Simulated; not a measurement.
# CHAlO (triplet): one geometry, many settings

Aim: run CHAlO (triplet) at one geometry under a spread of methods and options, and see what each costs and gives.

The runs use an electronic-structure code, Gaussian basis; the settings change from run to run.

22 further runs of the same task are left out: 4 that didn't finish, 18 set aside as unsound or not needed.

### Step 1. The system

The geometry is a PBE0/def2-TZVP stationary point (not a proven minimum).

4 atoms, charge 0, spin multiplicity 3.

Atoms are counted from 1 here; the program's logs count them from 0.

Bond lengths: Al1–C2 1.926 Å, Al1–H4 1.582 Å, C2–O3 1.150 Å. Angles: C2–Al1–H4 114.0°, Al1–C2–O3 172.0°.

### Step 2. MP2 on UHF/STO-3G

The input, in.yaml:

```yaml
crystal:
  periodic: [false, false, false]
  atoms:
    - {symbol: Al, position_ang: [0.000000, -0.106146, 1.272497]}
    - {symbol: C, position_ang: [0.000000, 0.083663, -0.643702]}
    - {symbol: O, position_ang: [0.000000, 0.036255, -1.792225]}
    - {symbol: H, position_ang: [0.000000, 1.269000, 2.055591]}
basis:
  gaussian: {orbitals: STO-3G}
magnetization: {spin_polarized: true, initial_magnetization: 2}
correlation: {method: mp2, electrons: outside_noble_gas}
scf: {lower_state_search: off}
```

Command:

```bash
$ dft run in.yaml --threads 1 --pin off --events-out ev --progress --plain --max-ram 2393MiB
```

Standard output:

```text
Functional definition: HF
  name "HF"
  cite "Fock, Z. Phys. 61, 126 (1930) doi:10.1007/BF01340294"
  parent pbe
  exchange = exact_x
  correlation = 0
these checks for a lower state are left out or cut short: stability, starts, cluster_reference, orbital_swaps, neighbouring_geometries, increment
246 factors; integrals over basis functions are off by at most 3.7e-5 eV
mean field evaluation 1: about -9540.7755 eV, gradient 1.6e1 eV
mean field evaluation 2: about -9540.8349 eV, gradient 1.6e1 eV
mean field evaluation 4: about -9543.2758 eV, gradient 2.4e0 eV
mean field evaluation 8: about -9543.3986 eV, gradient 1.3e-1 eV
mean field -9543.39938905 eV, -350.7134587993 hartree, gradient 2.2e-6 eV, S^2 2.007399; 0 other end points of the search recorded, 0 dependent functions left out
7 core orbitals not correlated: weight in the atoms' cores, before any rotation towards them, 1.000 or more for the frozen orbitals, at most 0.000 for the correlated occupied ones
reference -9543.39938905 eV, -350.7134587993 hartree; 8, 6 occupied and 5, 7 virtual orbitals, 246 factors
second order -3.46018745 eV of doubles, -0.00000000 eV of singles
Total energy: -9546.85957650 eV, -350.8406183427 hartree
Checks for a lower state left out: stability, starts, cluster_reference, orbital_swaps, neighbouring_geometries, increment
```

Wall time 0.12 s (1 thread of Arm Neoverse V1, shared host).

From the report: ⟨S²⟩ of the determinant 2.007 (pure triplet: 2.00).

### Step 3. MP2 on UHF/cc-pVDZ

in.yaml: that of step 2 with these lines changed.

```diff
@@ -8,5 +8,4 @@
 basis:
-  gaussian: {orbitals: STO-3G}
+  gaussian: {orbitals: cc-pVDZ}
 magnetization: {spin_polarized: true, initial_magnetization: 2}
-correlation: {method: mp2, electrons: outside_noble_gas}
-scf: {lower_state_search: off}
+correlation: {method: mp2, electrons: all}
```

Launched as before.

Standard output:

```text
Functional definition: HF
  name "HF"
  cite "Fock, Z. Phys. 61, 126 (1930) doi:10.1007/BF01340294"
  parent pbe
  exchange = exact_x
  correlation = 0
486 factors; integrals over basis functions are off by at most 1.3e-3 eV
mean field evaluation 1: about -9662.0578 eV, gradient 1.9e1 eV
mean field evaluation 2: about -9662.0629 eV, gradient 1.9e1 eV
mean field evaluation 4: about -9664.7360 eV, gradient 3.2e0 eV
mean field evaluation 8: about -9664.9393 eV, gradient 2.7e-1 eV
mean field evaluation 16: about -9663.5283 eV, gradient 7.5e0 eV
mean field evaluation 32: about -9664.2884 eV, gradient 2.0e0 eV
mean field -9664.94175998 eV, -355.1800585465 hartree, gradient 7.4e-6 eV, S^2 2.012992; 5 other end points of the search recorded, 0 dependent functions left out
reference -9664.94175998 eV, -355.1800585465 hartree; 15, 13 occupied and 36, 38 virtual orbitals, 486 factors
second order -9.50163263 eV of doubles, -0.00000000 eV of singles
Total energy: -9674.44339261 eV, -355.5292371052 hartree
```

It took 0.88 s on 1 thread of Arm Neoverse V1, shared host.

From the report: ⟨S²⟩ of the determinant 2.013 (pure triplet: 2.00).

### Step 4. HF/STO-3G

in.yaml: that of step 3 with these lines changed.

```diff
@@ -8,4 +8,5 @@
 basis:
-  gaussian: {orbitals: cc-pVDZ}
-magnetization: {spin_polarized: true, initial_magnetization: 2}
-correlation: {method: mp2, electrons: all}
+  gaussian: {orbitals: STO-3G, fitting: {mean_field: def2-universal-jkfit}}
+magnetization: {spin_polarized: false, initial_magnetization: 2}
+hamiltonian: {xc: hf}
+output: {orbitals: {seedname: orbitals}}
```

Launched as before.

Standard output:

```text
Functional definition: HF
  name "HF"
  cite "Fock, Z. Phys. 61, 126 (1930) doi:10.1007/BF01340294"
  parent pbe
  exchange = exact_x
  correlation = 0
298 factors; integrals over basis functions are off by at most 7.0e-3 eV
mean field evaluation 1: about -9540.8393 eV, gradient 2.2e1 eV
mean field evaluation 2: about -9542.1766 eV, gradient 1.9e1 eV
mean field evaluation 4: about -9543.3596 eV, gradient 7.6e-1 eV
mean field evaluation 8: about -9543.3665 eV, gradient 2.5e-5 eV
mean field evaluation 16: about -9543.3179 eV, gradient 7.0e-1 eV
mean field evaluation 32: about -9542.5650 eV, gradient 5.9e-1 eV
mean field -9543.36647486 eV, -350.7122492249 hartree, gradient 2.5e-5 eV, S^2 2.000000; 3 other end points of the search recorded, 0 dependent functions left out
reference -9543.36647486 eV, -350.7122492249 hartree; 15, 13 occupied and 5, 7 virtual orbitals, 298 factors
Total energy: -9543.36647486 eV, -350.7122492249 hartree
```

Run time: 0.21 s. Hardware: 1 thread of Arm Neoverse V1, shared host.

### Step 5. CCSD on UHF/cc-pVDZ

The input, in.yaml:

```yaml
crystal:
  periodic: [false, false, false]
  atoms:
    - {symbol: Al, position_ang: [0.000000, -0.106146, 1.272497]}
    - {symbol: C, position_ang: [0.000000, 0.083663, -0.643702]}
    - {symbol: O, position_ang: [0.000000, 0.036255, -1.792225]}
    - {symbol: H, position_ang: [0.000000, 1.269000, 2.055591]}
basis:
  gaussian: {orbitals: cc-pVDZ}
magnetization: {spin_polarized: true, initial_magnetization: 2}
correlation: {method: ccsd, electrons: outside_noble_gas}
```

The command is unchanged.

Standard output, shortened:

```text
Functional definition: HF
  name "HF"
  cite "Fock, Z. Phys. 61, 126 (1930) doi:10.1007/BF01340294"
  parent pbe
[...]
486 factors; integrals over basis functions are off by at most 1.3e-3 eV
[...]
mean field -9664.94175998 eV, -355.1800585465 hartree, gradient 7.4e-6 eV, S^2 2.012992; 5 other end points of the search recorded, 0 dependent functions left out
determinant -9664.94175998 eV, -355.1800585465 hartree, with singles and doubles -9674.67898472 eV, -355.5378949555 hartree
determinant -9663.71591725 eV, -355.1350096571 hartree, with singles and doubles -9673.15371991 eV, -355.4818425077 hartree
7 core orbitals not correlated: weight in the atoms' cores, before any rotation towards them, 1.000 or more for the frozen orbitals, at most 0.000 for the correlated occupied ones
reference -9664.94175998 eV, -355.1800585465 hartree; 8, 6 occupied and 36, 38 virtual orbitals, 486 factors
second order -9.23732352 eV of doubles, -0.00000000 eV of singles
cycle   1  -9.73794767 eV  change   -7.2e-4 eV  update   2.1e-3
[...]
cycle   9  -9.73862967 eV  change    4.2e-6 eV  update   2.4e-6
Total energy: -9674.68038966 eV, -355.5379465859 hartree
```

Wall time 3.3 s (1 thread of Arm Neoverse V1, shared host).

From the report: ⟨S²⟩ of the determinant 2.013 (pure triplet: 2.00); correlation -9.7386 eV; T1 0.026; largest double amplitude 0.06.

### Step 6. BCCD(T) on UHF/cc-pVDZ

in.yaml: that of step 5 with these lines changed.

```diff
@@ -10,2 +10,5 @@
 magnetization: {spin_polarized: true, initial_magnetization: 2}
-correlation: {method: ccsd, electrons: outside_noble_gas}
+correlation: {method: bccd_t, electrons: outside_noble_gas, diis_vectors: 4}
+accuracy: high
+scf: {lower_state_search: off}
+output: {forces: true}
```

Same command.

Standard output, shortened:

```text
Functional definition: HF
  name "HF"
  cite "Fock, Z. Phys. 61, 126 (1930) doi:10.1007/BF01340294"
  parent pbe
[...]
1037 factors; integrals over basis functions are off by at most 3.6e-9 eV
[...]
mean field -9664.94185586 eV, -355.1800620699 hartree, gradient 4.9e-8 eV, S^2 2.012992; 0 other end points of the search recorded, 0 dependent functions left out
7 core orbitals not correlated: weight in the atoms' cores, before any rotation towards them, 1.000 or more for the frozen orbitals, at most 0.000 for the correlated occupied ones
reference -9664.94185586 eV, -355.1800620699 hartree; 8, 6 occupied and 36, 38 virtual orbitals, 1037 factors
second order -9.23734830 eV of doubles, -0.00000000 eV of singles
cycle   1  -9.22515645 eV  change    1.2e-2 eV  update   1.1e-1
[...]
cycle  30  -9.69637899 eV  change   1.2e-10 eV  update  8.4e-10
perturbative correction -0.41883228 eV, -0.0153918024 hartree
[...]
Total energy: -9675.05706713 eV, -355.5517892279 hartree
Atom 0 at     0.000000    -0.106146     1.272497 Å, force     0.000000    -0.161427     0.769306 eV/Å
Atom 1 at     0.000000     0.083663    -0.643702 Å, force    -0.000000     0.109554     0.791481 eV/Å
Atom 2 at     0.000000     0.036255    -1.792225 Å, force    -0.000000    -0.029882    -1.575148 eV/Å
Atom 3 at     0.000000     1.269000     2.055591 Å, force    -0.000000     0.081755     0.014360 eV/Å
Dipole moment:    -0.000000    -0.078045    -0.045724 e Å
Checks for a lower state left out: starts, cluster_reference, orbital_swaps, neighbouring_geometries, increment
```

It took 24 s on 1 thread of Arm Neoverse V1, shared host; peak memory 0.41 GiB.

From the report: ⟨S²⟩ of the determinant 2.013 (pure triplet: 2.00); correlation -10.1152 eV; largest double amplitude 0.06.

### Step 7. The runs in one table

Where basis and cores are those of an earlier UCCSDT(Q)/cc-pVDZ run (-9675.1236 eV), and the state is the same kind, the miss against it is given.

```csv
level,correlated,functions,energy (eV),from UCCSDT(Q) (meV),time
MP2 on UHF/STO-3G,outside noble gas,20,-9546.8596,,0.12 s
MP2 on UHF/cc-pVDZ,all,51,-9674.4434,,0.88 s
HF/STO-3G,,20,-9543.3665,,0.21 s
CCSD on UHF/cc-pVDZ,outside noble gas,51,-9674.6804,443.2,3.3 s
BCCD(T) on UHF/cc-pVDZ,outside noble gas,51,-9675.0571,66.5,24 s
```

### Step 8. Outcome

| quantity | value |
| --- | --- |
| runs | 5 |
| quickest | MP2 on UHF/STO-3G, 0.12 s |
| slowest | BCCD(T) on UHF/cc-pVDZ, 24 s |

Total energies in different bases, with other cores or another treatment of relativity can't be set against each other. BCCD(T) on UHF/cc-pVDZ took 196 times as long as MP2 on UHF/STO-3G; the jobs differ in more than the method. Among the correlated runs with a miss given, it spans +67 to +443 meV.
